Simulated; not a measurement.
# SF+ (triplet): one geometry, many settings at distance F1–S2 = 2.723 Å, part 2 of 2

Gaussian basis; the settings change from run to run. Earlier steps stand in the parts before.

### 6 MRCISD+Q(8,5)/6-31G

in.yaml reads:

```yaml
crystal:
  periodic: [false, false, false]
  atoms:
    - {symbol: F, position_ang: [0.000000, 0.000000, 0.000000]}
    - {symbol: S, position_ang: [0.000000, 0.000000, 2.723000]}
basis:
  gaussian: {orbitals: 6-31G}
total_charge: 1
magnetization: {spin_polarized: false, initial_magnetization: 2}
correlation: {method: fic_mrcisd_q, electrons: valence, active_space: {window: {electrons: 8, orbitals: 5}}}
```

The run is started by

```
$ dft run in.yaml --threads 1 --pin off --events-out ev --progress --plain --max-ram 2393MiB
```

Log (excerpt; [...] marks lines left out):

```text
Functional definition: HF
  name "HF"
  cite "Fock, Z. Phys. 61, 126 (1930) doi:10.1007/BF01340294"
  parent pbe
[...]
218 factors; integrals over basis functions are off by at most 2.1e-4 eV
[...]
mean field -13507.52256328 eV, -496.3922984731 hartree, gradient 3.8e-6 eV, S^2 2.000000; 20 other end points of the search recorded, 0 dependent functions left out
reference -13507.52256328 eV, -496.3922984731 hartree; 13, 11 occupied and 9, 11 virtual orbitals, 218 factors
state -13507.52424484 eV, -496.3923602691 hartree
contracted CI cycle   1: correlation 0.00000000 eV, 0.0000000000 hartree, residual 1.76e1 eV
contracted CI cycle   2: correlation -2.94776463 eV, -0.1083283519 hartree, residual 2.64e0 eV
contracted CI cycle   3: correlation -3.05183938 eV, -0.1121530286 hartree, residual 8.05e-1 eV
contracted CI cycle   4: correlation -3.06809523 eV, -0.1127504200 hartree, residual 4.98e-1 eV
[...]
contracted CI cycle   9: correlation -3.09088651 eV, -0.1135879842 hartree, residual 2.93e-2 eV
contracted CI cycle  10: correlation -3.09090900 eV, -0.1135888105 hartree, residual 1.80e-2 eV
contracted CI cycle  11: correlation -3.09091970 eV, -0.1135892040 hartree, residual 1.42e-2 eV
contracted CI cycle  12: correlation -3.09092496 eV, -0.1135893972 hartree, residual 7.58e-3 eV
contracted CI cycle  13: correlation -3.09092685 eV, -0.1135894666 hartree, residual 5.85e-3 eV
contracted CI cycle  14: correlation -3.09092859 eV, -0.1135895305 hartree, residual 6.47e-3 eV
contracted CI cycle  15: correlation -3.09092965 eV, -0.1135895695 hartree, residual 2.42e-3 eV
contracted CI cycle  16: correlation -3.09092974 eV, -0.1135895729 hartree, residual 8.77e-4 eV
contracted CI cycle  17: correlation -3.09092976 eV, -0.1135895737 hartree, residual 4.80e-4 eV
state -13507.52424484 eV, -496.3923602691 hartree; corrected -13510.80686424 eV, -496.5129943068 hartree
WARN: 1 active orbitals are nearly empty or full. The corrections depend on them more than the energy does, and are more stable in an active space without them
Total energy: -13510.80686424 eV, -496.5129943068 hartree
```

It took 1.5 s on 1 thread of Arm Neoverse V1, shared host.

From the report: 8 determinants; active occupations 2.00, 1.99, 1.99, 1.01, 1.01. The report marks this result as in doubt.

### 7 CCSD(T)/def2-SVPD

in.yaml reads:

```yaml
crystal:
  periodic: [false, false, false]
  atoms:
    - {symbol: F, position_ang: [0.000000, 0.000000, 0.000000]}
    - {symbol: S, position_ang: [0.000000, 0.000000, 2.723000]}
basis:
  gaussian: {orbitals: def2-SVPD}
total_charge: 1
magnetization: {spin_polarized: true, initial_magnetization: 2}
hamiltonian: {xc: {name: r2SCAN}, pseudopotentials: {relativity: scalar}}
correlation: {method: ccsd_t, electrons: all}
output: {forces: true}
```

The command is unchanged.

Log (excerpt; [...] marks lines left out):

```text
Functional definition: r2SCAN
  name "r2SCAN"
  cite "Furness, Kaplan, Ning, Perdew & Sun, J. Phys. Chem. Lett. 11, 8208 (2020) doi:10.1021/acs.jpclett.0c02405"
  cite "Furness, Kaplan, Ning, Perdew & Sun, J. Phys. Chem. Lett. 11, 9248 (2020) doi:10.1021/acs.jpclett.0c03077"
  parent r2scan
[...]
466 factors; integrals over basis functions are off by at most 4.9e-4 eV
[...]
mean field -13557.60019518 eV, -498.2326175015 hartree, gradient 3.8e-6 eV, S^2 2.998074; 5 other end points of the search recorded, 0 dependent functions left out
reference -13533.72555840 eV, -497.3552407824 hartree; 13, 11 occupied and 37, 39 virtual orbitals, 466 factors
second order -6.45485811 eV of doubles, -0.24720044 eV of singles
cycle   1  -7.13876478 eV  change   -4.4e-1 eV  update   6.5e-2
[...]
cycle  33  -7.40480114 eV  change   -5.7e-9 eV  update   1.5e-8
perturbative correction -0.11233026 eV, -0.0041280610 hartree
[...]
Total energy: -13541.24268980 eV, -497.6314902662 hartree
Relativity: scalar
Atom 0 at     0.000000     0.000000     0.000000 Å, force     0.000000     0.000000    -0.178083 eV/Å
Atom 1 at     0.000000     0.000000     2.723000 Å, force    -0.000000     0.000000     0.178083 eV/Å
Dipole moment:    -0.000000     0.000000     0.853896 e Å
```

Wall time 97 s (1 thread of Arm Neoverse V1, shared host); peak memory 0.27 GiB.

From the report: ⟨S²⟩ of the determinant 2.998 (pure triplet: 2.00); correlation -7.5171 eV; T1 0.017; largest double amplitude 0.04. The determinant of CCSD(T) (⟨S²⟩ 3.00) is far from a pure spin state, so its energy mixes those of several spin states; high orders of coupled cluster remove much of that, low ones don't. The orbitals are Kohn-Sham ones, so correlation energy and T1 don't compare with those on Hartree-Fock orbitals.

### 8 CCSD(T) on ROHF/6-31G

in.yaml reads:

```yaml
crystal:
  periodic: [false, false, false]
  atoms:
    - {symbol: F, position_ang: [0.000000, 0.000000, 0.000000]}
    - {symbol: S, position_ang: [0.000000, 0.000000, 2.723000]}
basis:
  gaussian: {orbitals: 6-31G}
total_charge: 1
magnetization: {spin_polarized: false, initial_magnetization: 2}
correlation: {method: ccsd_t, electrons: outside_noble_gas}
accuracy: high
scf: {lower_state_search: full}
output: {forces: true}
```

Same command.

Log (excerpt; [...] marks lines left out):

```text
Functional definition: HF
  name "HF"
  cite "Fock, Z. Phys. 61, 126 (1930) doi:10.1007/BF01340294"
  parent pbe
[...]
373 factors; integrals over basis functions are off by at most 5.1e-9 eV
[...]
mean field -13507.52263848 eV, -496.3923012364 hartree, gradient 5.0e-8 eV, S^2 2.000000; 33 other end points of the search recorded, 0 dependent functions left out
[...]
determinant -13507.52263848 eV, -496.3923012364 hartree, with singles and doubles -13510.75775485 eV, -496.5111895704 hartree
determinant -13507.50047341 eV, -496.3914866852 hartree, with singles and doubles -13510.72882022 eV, -496.5101262421 hartree
determinant -13507.30854999 eV, -496.3844336297 hartree, with singles and doubles -13510.52162489 eV, -496.5025119542 hartree
determinant -13507.27246288 eV, -496.3831074526 hartree, with singles and doubles -13510.48830240 eV, -496.5012873752 hartree
[...]
unrestricted determinant -13510.44255586 eV, -496.4996062211 hartree, S^2 3.0009
6 core orbitals not correlated: weight in the atoms' cores, before any rotation towards them, 1.000 or more for the frozen orbitals, at most 0.000 for the correlated occupied ones
reference -13504.91557405 eV, -496.2964933857 hartree; 7, 5 occupied and 9, 11 virtual orbitals, 373 factors
second order -6.26843506 eV of doubles, -0.04264664 eV of singles
cycle   1  -7.98563725 eV  change    2.7e-6 eV  update   2.3e-6
[...]
cycle  25  -7.98560971 eV  change  -1.6e-10 eV  update  2.4e-10
perturbative correction -0.08729892 eV, -0.0032081762 hartree
WARN: these amplitudes may be one of several solutions (largest doubles amplitude 0.25, level shift 10.47 eV)
[...]
Total energy: -13512.98848267 eV, -496.5931673057 hartree
Atom 0 at     0.000000     0.000000     0.000000 Å, force    -0.000000    -0.000000     0.339057 eV/Å
Atom 1 at     0.000000     0.000000     2.723000 Å, force     0.000000     0.000000    -0.339057 eV/Å
Dipole moment:     0.000000     0.000000     0.952307 e Å
```

It took 6 s on 1 thread of Arm Neoverse V1, shared host.

From the report: correlation -8.0729 eV; T1 0.193; largest double amplitude 0.25. The report flags that the cluster equations may have other roots.

### 9 CISD/cc-pCVTZ

in.yaml reads:

```yaml
crystal:
  periodic: [false, false, false]
  atoms:
    - {symbol: F, position_ang: [0.000000, 0.000000, 0.000000]}
    - {symbol: S, position_ang: [0.000000, 0.000000, 2.723000]}
basis:
  gaussian: {orbitals: cc-pCVTZ}
total_charge: 1
magnetization: {spin_polarized: false, initial_magnetization: 2}
correlation: {active_space: {ras: {orbitals: [5, 2, 89], electrons: 12, max_holes: 2, max_particles: 2}, fixed_orbitals: true}}
scf: {lower_state_search: full}
```

The command is unchanged.

Log (excerpt; [...] marks lines left out):

```text
Functional definition: HF
  name "HF"
  cite "Fock, Z. Phys. 61, 126 (1930) doi:10.1007/BF01340294"
  parent pbe
[...]
642 factors; integrals over basis functions are off by at most 1.2e-3 eV
[...]
mean field -13509.53588338 eV, -496.4662866221 hartree, gradient 1.7e-6 eV, S^2 2.000000; 30 other end points of the search recorded, 0 dependent functions left out
reference -13509.53588338 eV, -496.4662866221 hartree; 13, 11 occupied and 89, 91 virtual orbitals, 642 factors
state -13518.58101955 eV, -496.7986892453 hartree
Total energy: -13518.58101955 eV, -496.7986892453 hartree
```

Wall time 77 s (1 thread of Arm Neoverse V1, shared host); peak memory 0.55 GiB.

From the report: 434,582 determinants.

### 10 MRCISD+Q(10,8)/6-31G

in.yaml reads:

```yaml
crystal:
  periodic: [false, false, false]
  atoms:
    - {symbol: F, position_ang: [0.000000, 0.000000, 0.000000]}
    - {symbol: S, position_ang: [0.000000, 0.000000, 2.723000]}
basis:
  gaussian: {orbitals: 6-31G}
total_charge: 1
magnetization: {spin_polarized: false, initial_magnetization: 2}
hamiltonian: {pseudopotentials: {relativity: none}}
correlation: {method: fic_mrcisd_q, electrons: valence, active_space: {window: {electrons: 10, orbitals: 8}}}
```

Launched as before.

Log (excerpt; [...] marks lines left out):

```text
Functional definition: HF
  name "HF"
  cite "Fock, Z. Phys. 61, 126 (1930) doi:10.1007/BF01340294"
  parent pbe
[...]
218 factors; integrals over basis functions are off by at most 2.1e-4 eV
[...]
mean field -13507.52256328 eV, -496.3922984731 hartree, gradient 3.8e-6 eV, S^2 2.000000; 20 other end points of the search recorded, 0 dependent functions left out
reference -13507.52256328 eV, -496.3922984731 hartree; 13, 11 occupied and 9, 11 virtual orbitals, 218 factors
state -13510.74118308 eV, -496.5105805688 hartree
contracted CI cycle   1: correlation 0.00000000 eV, 0.0000000000 hartree, residual 1.59e1 eV
contracted CI cycle   2: correlation -2.19851422 eV, -0.0807939073 hartree, residual 2.81e0 eV
contracted CI cycle   3: correlation -2.28597091 eV, -0.0840078815 hartree, residual 5.73e-1 eV
contracted CI cycle   4: correlation -2.28945888 eV, -0.0841360621 hartree, residual 1.28e-1 eV
contracted CI cycle   5: correlation -2.28962668 eV, -0.0841422286 hartree, residual 3.60e-2 eV
contracted CI cycle   6: correlation -2.28964085 eV, -0.0841427491 hartree, residual 1.02e-2 eV
contracted CI cycle   7: correlation -2.28964197 eV, -0.0841427905 hartree, residual 2.61e-3 eV
contracted CI cycle   8: correlation -2.28964205 eV, -0.0841427935 hartree, residual 7.01e-4 eV
state -13510.74118308 eV, -496.5105805688 hartree; corrected -13513.08528933 eV, -496.5967248847 hartree
WARN: 1 active orbitals are nearly empty or full. The corrections depend on them more than the energy does, and are more stable in an active space without them
Total energy: -13513.08528933 eV, -496.5967248847 hartree
```

It took 45 s on 1 thread of Arm Neoverse V1, shared host.

From the report: 1,568 determinants; active occupations 2.00, 2.00, 1.99, 1.04, 1.00, 1.00, 0.96, 0.01. The report marks this result as in doubt.

### 11 All runs side by side

Where basis and cores are those of an earlier FCI/6-31G run (-13513.1018 eV), and the records show the same count of frozen orbitals and kind of state, the miss against it is given; a blank cell means that this couldn't be shown. † marks a result that the program doubts.

```csv
level,correlated,functions,energy (eV),from FCI (meV),time
BCCD/def2-SVP (on r2SCAN orbitals) †,outside noble gas,32,-13511.7225,,3.2 s
"MRCISD+Q(relaxed)(8,5)/def2-SVP (lowest root of an average) †",outside noble gas,32,-13509.6487,,3 s
"MRCISD+Q(relaxed)(8,6)/cc-pVDZ †",valence,32,-13518.0202,,4.3 s
BCCD on UHF/6-31G (relativity set),all,22,-13541.6596,,8 s
"MRCISD+Q(8,5)/6-31G †",valence,22,-13510.8069,,1.5 s
"CCSD(T)/def2-SVPD (on r2SCAN orbitals, relativity set)",all,50,-13541.2427,,97 s
CCSD(T) on ROHF/6-31G †,outside noble gas,22,-13512.9885,113.3,6 s
CISD/cc-pCVTZ,outside noble gas,102,-13518.5810,,77 s
"MRCISD+Q(10,8)/6-31G †",valence,22,-13513.0853,,45 s
```

### 12 Outcome

The summary covers parts 1 to 2.

```
quantity                                                         value
    runs                                                             9
quickest                                  MRCISD+Q(8,5)/6-31G †, 1.5 s
 slowest  CCSD(T)/def2-SVPD (on r2SCAN orbitals, relativity set), 97 s
```

**Reading.** Total energies in different bases, with other cores or another treatment of relativity can't be set against each other. CCSD(T)/def2-SVPD (on r2SCAN orbitals, relativity set) took 63 times as long as MRCISD+Q(8,5)/6-31G †; the jobs differ in more than the method.
